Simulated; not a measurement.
**PH (triplet): correlated methods under varied settings**

Aim: run PH (triplet) at one geometry under a spread of methods and options, and see what each costs and gives.

Program: an electronic-structure code, Gaussian basis. Level of theory: the settings change from run to run. These are calculated values, not measurements.

19 further runs of the same task are left out: 7 that didn't finish, 12 set aside as unsound or not needed.

### 1 The geometry

The geometry is a PBE0/def2-TZVP stationary point (not a proven minimum).

2 atoms, charge 0, spin multiplicity 3.

Atoms are counted from 1 here; the program's logs count them from 0.

Bond lengths: P1–H2 1.428 Å.

### 2 BCCD(T)/def2-SVP

File in.yaml:

```yaml
crystal:
  periodic: [false, false, false]
  atoms:
    - {symbol: P, position_ang: [0.000000, 0.000000, 0.000000]}
    - {symbol: H, position_ang: [0.000000, 0.000000, 1.428200]}
basis:
  gaussian: {orbitals: def2-SVP}
magnetization: {spin_polarized: true, initial_magnetization: 2}
hamiltonian: {xc: {name: r2SCAN}, pseudopotentials: {relativity: scalar}}
correlation: {method: bccd_t, electrons: valence, diis_vectors: 1}
```

On the command line:

```
$ dft run in.yaml --threads 1 --pin off --events-out ev --progress --plain --max-ram 2393MiB
```

Log, shortened:

```text
Functional definition: r2SCAN
  name "r2SCAN"
  cite "Furness, Kaplan, Ning, Perdew & Sun, J. Phys. Chem. Lett. 11, 8208 (2020) doi:10.1021/acs.jpclett.0c02405"
  cite "Furness, Kaplan, Ning, Perdew & Sun, J. Phys. Chem. Lett. 11, 9248 (2020) doi:10.1021/acs.jpclett.0c03077"
  parent r2scan
[...]
211 factors; integrals over basis functions are off by at most 1.4e-3 eV
[...]
mean field -9319.20919724 eV, -342.4746212116 hartree, gradient 6.0e-6 eV, S^2 2.010082; 0 other end points of the search recorded, 0 dependent functions left out
5 core orbitals not correlated: weight in the atoms' cores, before any rotation towards them, 1.000 or more for the frozen orbitals, at most 0.000 for the correlated occupied ones
reference -9303.71200004 eV, -341.9051097191 hartree; 4, 2 occupied and 14, 16 virtual orbitals, 211 factors
second order -2.26117963 eV of doubles, -0.04426566 eV of singles
cycle   1  -2.70361349 eV  change   -4.0e-1 eV  update   4.5e-2
[...]
cycle  11  -2.85022060 eV  change   -7.3e-7 eV  update   5.5e-6
perturbative correction -0.05401214 eV, -0.0019849095 hartree
Total energy: -9306.61623278 eV, -342.0118383035 hartree
Relativity: scalar
```

It took 1 s on 1 thread of Arm Neoverse V2, shared host.

From the report: ⟨S²⟩ of the determinant 2.010 (pure triplet: 2.00); correlation -2.9042 eV; largest double amplitude 0.07.

### 3 BCCD(T) on UHF/cc-pVDZ

File in.yaml:

```yaml
crystal:
  periodic: [false, false, false]
  atoms:
    - {symbol: P, position_ang: [0.000000, 0.000000, 0.000000]}
    - {symbol: H, position_ang: [0.000000, 0.000000, 1.428200]}
basis:
  gaussian: {orbitals: cc-pVDZ}
magnetization: {spin_polarized: true, initial_magnetization: 2}
correlation: {method: bccd_t, electrons: valence}
output: {forces: true}
```

Same command.

Log, shortened:

```text
Functional definition: HF
  name "HF"
  cite "Fock, Z. Phys. 61, 126 (1930) doi:10.1007/BF01340294"
  parent pbe
[...]
238 factors; integrals over basis functions are off by at most 9.8e-4 eV
[...]
mean field -9286.86911413 eV, -341.2861450785 hartree, gradient 8.0e-7 eV, S^2 2.021384; 0 other end points of the search recorded, 0 dependent functions left out
5 core orbitals not correlated: weight in the atoms' cores, before any rotation towards them, 1.000 or more for the frozen orbitals, at most 0.000 for the correlated occupied ones
reference -9286.86911413 eV, -341.2861450785 hartree; 4, 2 occupied and 14, 16 virtual orbitals, 238 factors
second order -2.23159914 eV of doubles, -0.00000000 eV of singles
cycle   1  -2.68426856 eV  change   -4.5e-1 eV  update   5.1e-2
[...]
cycle  11  -2.85037659 eV  change   -4.0e-7 eV  update   9.5e-7
perturbative correction -0.05454862 eV, -0.0020046248 hartree
[...]
Total energy: -9289.77403934 eV, -341.3928991107 hartree
Atom 0 at     0.000000     0.000000     0.000000 Å, force     0.000000     0.000000    -0.318777 eV/Å
Atom 1 at     0.000000     0.000000     1.428200 Å, force     0.000000    -0.000000     0.318777 eV/Å
Dipole moment:    -0.000000    -0.000000     0.105191 e Å
```

Run time: 0.45 s. Hardware: 1 thread of Arm Neoverse V2, shared host.

From the report: ⟨S²⟩ of the determinant 2.021 (pure triplet: 2.00); correlation -2.9049 eV; largest double amplitude 0.07.

### 4 CCSDT(Q)/6-31G*

File in.yaml:

```yaml
crystal:
  periodic: [false, false, false]
  atoms:
    - {symbol: P, position_ang: [0.000000, 0.000000, 0.000000]}
    - {symbol: H, position_ang: [0.000000, 0.000000, 1.428200]}
basis:
  gaussian: {orbitals: "6-31G*"}
magnetization: {spin_polarized: true, initial_magnetization: 2}
hamiltonian: {xc: {name: PBE0}}
correlation: {method: ccsdt_q, electrons: valence}
accuracy: high
```

The command is unchanged.

Log, shortened:

```text
Functional definition: PBE0
  name "PBE0"
  cite "Adamo & Barone, J. Chem. Phys. 110, 6158 (1999) doi:10.1063/1.478522"
  cite "Perdew, Burke & Ernzerhof, Phys. Rev. Lett. 77, 3865 (1996) doi:10.1103/PhysRevLett.77.3865"
  parent pbe
[...]
316 factors; integrals over basis functions are off by at most 3.4e-9 eV
[...]
mean field -9298.86133760 eV, -341.7268511621 hartree, gradient 8.8e-9 eV, S^2 2.006783; 0 other end points of the search recorded, 0 dependent functions left out
5 core orbitals not correlated: weight in the atoms' cores, before any rotation towards them, 1.000 or more for the frozen orbitals, at most 0.000 for the correlated occupied ones
reference -9286.17938585 eV, -341.2607980314 hartree; 4, 2 occupied and 12, 14 virtual orbitals, 316 factors
second order -1.94204544 eV of doubles, -0.04793837 eV of singles
cycle   1  -2.35549775 eV  change   -3.7e-1 eV  update   4.7e-2
[...]
cycle  20  -2.55476931 eV  change   1.9e-10 eV  update  1.6e-10
perturbative correction -0.00104875 eV, -0.0000385408 hartree
Total energy: -9288.73520390 eV, -341.3547226126 hartree
```

Run time: 2 s. Hardware: 1 thread of Arm Neoverse V2, shared host.

From the report: ⟨S²⟩ of the determinant 2.007 (pure triplet: 2.00); correlation -2.5558 eV; T1 0.006; largest double amplitude 0.08. The orbitals are Kohn-Sham ones, so correlation energy and T1 don't compare with those on Hartree-Fock orbitals.

### 5 HF/cc-pVDZ

File in.yaml:

```yaml
crystal:
  periodic: [false, false, false]
  atoms:
    - {symbol: P, position_ang: [0.000000, 0.000000, 0.000000]}
    - {symbol: H, position_ang: [0.000000, 0.000000, 1.428200]}
basis:
  gaussian: {orbitals: cc-pVDZ, point_charges: [{charge: 1.00, position_ang: [3.999, 0.306, 0.087]}]}
magnetization: {spin_polarized: false, initial_magnetization: 2}
hamiltonian: {xc: hf}
accuracy: high
output: {forces: true, orbitals: {seedname: orbitals}}
```

The command is unchanged.

Log:

```text
Functional definition: HF
  name "HF"
  cite "Fock, Z. Phys. 61, 126 (1930) doi:10.1007/BF01340294"
  parent pbe
  exchange = exact_x
  correlation = 0
413 factors; integrals over basis functions are off by at most 3.6e-9 eV
mean field evaluation 1: about -9286.5207 eV, gradient 6.0e0 eV
mean field evaluation 2: about -9286.5213 eV, gradient 6.0e0 eV
mean field evaluation 4: about -9286.7595 eV, gradient 4.2e-1 eV
mean field evaluation 8: about -9286.7623 eV, gradient 1.7e-3 eV
mean field -9286.76234570 eV, -341.2822214108 hartree, gradient 2.4e-8 eV, S^2 2.000000; 0 other end points of the search recorded, 0 dependent functions left out
the calculation of the forces begins
reference -9286.76234570 eV, -341.2822214108 hartree; 9, 7 occupied and 14, 16 virtual orbitals, 413 factors
Total energy: -9286.76234570 eV, -341.2822214108 hartree
Atom 0 at     0.000000     0.000000     0.000000 Å, force     0.168038     0.012858     0.082027 eV/Å
Atom 1 at     0.000000     0.000000     1.428200 Å, force    -0.103552    -0.007924    -0.043641 eV/Å
Dipole moment:    -0.131982    -0.010099     0.135003 e Å
```

Run time: 0.24 s. Hardware: 1 thread of Arm Neoverse V2, shared host.

### 6 BCCD on ROHF/def2-SVPD

File in.yaml:

```yaml
crystal:
  periodic: [false, false, false]
  atoms:
    - {symbol: P, position_ang: [0.000000, 0.000000, 0.000000]}
    - {symbol: H, position_ang: [0.000000, 0.000000, 1.428200]}
basis:
  gaussian: {orbitals: def2-SVPD}
magnetization: {spin_polarized: false, initial_magnetization: 2}
hamiltonian: {pseudopotentials: {relativity: none}}
correlation: {method: bccd, electrons: all}
output: {forces: true}
```

The command is unchanged.

Log, shortened:

```text
Functional definition: HF
  name "HF"
  cite "Fock, Z. Phys. 61, 126 (1930) doi:10.1007/BF01340294"
  parent pbe
[...]
296 factors; integrals over basis functions are off by at most 1.3e-3 eV
[...]
mean field -9283.74580936 eV, -341.1713657451 hartree, gradient 7.7e-7 eV, S^2 2.000000; 0 other end points of the search recorded, 0 dependent functions left out
reference -9283.74580936 eV, -341.1713657451 hartree; 9, 7 occupied and 23, 25 virtual orbitals, 296 factors
second order -2.72577909 eV of doubles, -0.09757408 eV of singles
cycle   1  -3.27852896 eV  change   -4.5e-1 eV  update   4.9e-2
[...]
cycle  10  -3.41855525 eV  change   -1.0e-6 eV  update   7.6e-7
[...]
Total energy: -9287.16436461 eV, -341.2969953333 hartree
Atom 0 at     0.000000     0.000000     0.000000 Å, force    -0.000000    -0.000000    -0.068921 eV/Å
Atom 1 at     0.000000     0.000000     1.428200 Å, force     0.000000    -0.000000     0.068921 eV/Å
Dipole moment:     0.000000     0.000000     0.079753 e Å
```

Wall time 2 s (1 thread of Arm Neoverse V2, shared host).

From the report: correlation -3.4186 eV; largest double amplitude 0.05.

### 7 CCSDT on ROHF/cc-pVTZ

File in.yaml:

```yaml
crystal:
  periodic: [false, false, false]
  atoms:
    - {symbol: P, position_ang: [0.000000, 0.000000, 0.000000]}
    - {symbol: H, position_ang: [0.000000, 0.000000, 1.428200]}
basis:
  gaussian: {orbitals: cc-pVTZ}
magnetization: {spin_polarized: false, initial_magnetization: 2}
correlation: {method: ccsdt, electrons: outside_noble_gas}
```

The command is unchanged.

Log, shortened:

```text
Functional definition: HF
  name "HF"
  cite "Fock, Z. Phys. 61, 126 (1930) doi:10.1007/BF01340294"
  parent pbe
[...]
505 factors; integrals over basis functions are off by at most 2.4e-7 eV
[...]
mean field -9286.98798464 eV, -341.2905134891 hartree, gradient 2.2e-6 eV, S^2 2.000000; 0 other end points of the search recorded, 0 dependent functions left out
5 core orbitals not correlated: weight in the atoms' cores, before any rotation towards them, 1.000 or more for the frozen orbitals, at most 0.000 for the correlated occupied ones
reference -9286.98798464 eV, -341.2905134891 hartree; 4, 2 occupied and 39, 41 virtual orbitals, 505 factors
second order -3.02849623 eV of doubles, -0.10115090 eV of singles
cycle   1  -3.58291662 eV  change   -4.5e-1 eV  update   5.7e-2
[...]
cycle  14  -3.88412809 eV  change    4.5e-7 eV  update   1.5e-7
Total energy: -9290.87211274 eV, -341.4332525637 hartree
```

It took 3.9 s on 1 thread of Arm Neoverse V2, shared host.

From the report: correlation -3.8841 eV; T1 0.021; largest double amplitude 0.05.

### 8 The runs in one table

Where basis and cores are those of an earlier UCCSDT(Q)/cc-pVTZ run (-9290.8772 eV), and the state is the same kind, the miss against it is given.

```tsv
level	correlated	functions	energy (eV)	from UCCSDT(Q) (meV)	time
BCCD(T)/def2-SVP (on r2SCAN orbitals, relativity set)	valence	23	-9306.6162		1 s
BCCD(T) on UHF/cc-pVDZ	valence	23	-9289.7740		0.45 s
CCSDT(Q)/6-31G* (on PBE0 orbitals)	valence	21	-9288.7352		2 s
HF/cc-pVDZ (beside a point charge)		23	-9286.7623		0.24 s
BCCD on ROHF/def2-SVPD	all	32	-9287.1644		2 s
CCSDT on ROHF/cc-pVTZ	outside noble gas	48	-9290.8721	5.1	3.9 s
```

### 9 Outcome

```
quantity                                       value
    runs                                           6
quickest  HF/cc-pVDZ (beside a point charge), 0.24 s
 slowest                CCSDT on ROHF/cc-pVTZ, 3.9 s
```

Total energies in different bases, with other cores or another treatment of relativity can't be set against each other. CCSDT on ROHF/cc-pVTZ took 16 times as long as HF/cc-pVDZ (beside a point charge); the jobs differ in more than the method.
